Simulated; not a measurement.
# N₂ (triplet): geometry and frequencies at several levels

Wanted for N₂ (triplet): geometry and frequencies at several levels. Spin multiplicity 3.

Computed with an electronic-structure code (the levels named in each step, unless a step's input says otherwise).

### 1 The starting structure

Bond lengths: N1–N2 1.289 Å.

Structure file:

```xyz
2

N     0.0000    0.0000   -0.0665
N     0.0000    0.0000    1.2220
```

### 2 Relaxation, HF/STO-3G

File input.yaml:

```yaml
crystal:
  periodic: [false, false, false]
  atoms:
    - { symbol: "N", position_ang: [0.0, 0.0, -0.06649692] }
    - { symbol: "N", position_ang: [0.0, 0.0, 1.22202692] }
magnetization:
  spin_polarized: true
  initial_magnetization: 2
basis:
  gaussian: { orbitals: STO-3G }
hamiltonian:
  xc: hf
relax:
  f_tol: 0.002
  max_steps: 150
```

Command:

```sh
$ dft run input.yaml --threads 1 --pin off --max-ram 2560MiB --backend cpu --events-out ev --progress --plain --runs-dir out
```

Further steps of the session: Frequencies, HF/STO-3G; Relaxation, HF/6-31G*; Frequencies, HF/6-31G*; Relaxation, LDA/def2-SVP; Frequencies, LDA/def2-SVP; Relaxation, PBE-D4/def2-SVP; Frequencies, PBE-D4/def2-SVP; Relaxation, MP2/def2-TZVPP.

Before running it: what results should come out? Wanted: N1–N2 at PBE-D4/def2-SVP; frequencies at PBE-D4/def2-SVP.

As calculated:

| quantity | value |
| --- | --- |
| N1–N2 at PBE-D4/def2-SVP | 1.288 Å |
| frequencies at PBE-D4/def2-SVP | 1542 cm⁻¹ |

In words: The N–N distance spreads over 0.177 Å, from HF/6-31G* (shortest) to HF/STO-3G. The geometry at PBE-D4/def2-SVP gives a rotational constant B of 1.4506 cm⁻¹ for the commonest isotopes; measured is 1.62877 cm⁻¹ (“The spectrum of N2 from 4,500 to 15,700 cm^-1 revisited with PGOPHER”, 2019, arxiv:1905.02528), a miss of -10.9 %. So large a miss can be the level of theory's own, or it may mean another phase, state or a wrong row. The misses by level: HF/STO-3G -30.0 % (0.56 s); HF/6-31G* -9.1 % (1.4 s); LDA/def2-SVP -9.4 % (2.7 s); PBE-D4/def2-SVP -10.9 % (3.7 s). No mode is imaginary, so the geometry is a minimum. Measured frequency of N2: 2326 cm⁻¹ (300 K; “Phase transitions in natural C-O-H-N-S fluid inclusions - implications for gas mixtures and the behavior of solid H2S at low temperatures”, 2021, pmc:8633383). This calculation gives 1542 cm⁻¹ (-33.7 %). So large a miss can be the level of theory's own, or it may mean another phase, state or a wrong row. 5 values of this kind are on record in papers (2326 to 2359 cm⁻¹); this one was drawn at random among those near their median. The calculated value is harmonic. <S²> exceeds the pure value by up to 0.78: some mean fields break spin symmetry, which blurs their results.

**Sources of the measured values.**

From “The spectrum of N2 from 4,500 to 15,700 cm^-1 revisited with PGOPHER”, 2019, arxiv:1905.02528, for the gas of N2: rotational constant 1.62877 ± 0.000000213 cm⁻¹.

From “Phase transitions in natural C-O-H-N-S fluid inclusions - implications for gas mixtures and the behavior of solid H2S at low temperatures”, 2021, pmc:8633383, for the gas of N2 at 300 K: vibrational band 2326 cm⁻¹.

Cost: 9 timed runs behind this (inputs of 2 atoms; 1 unconverged or failed) lasted 0.58 to 44 s of wall time each (median 2 s), on one thread of AMD EPYC 7R43 (Zen 3). Of these: LDA/def2-SVP vibrational analysis, 1.9 s; LDA/def2-SVP relaxation, 2.7 s; PBE-D4/def2-SVP vibrational analysis, 3.2 s; PBE-D4/def2-SVP relaxation, 3.7 s. This isn't a like-for-like benchmark. The hosts were shared, so the times are rough. The program was a development build.
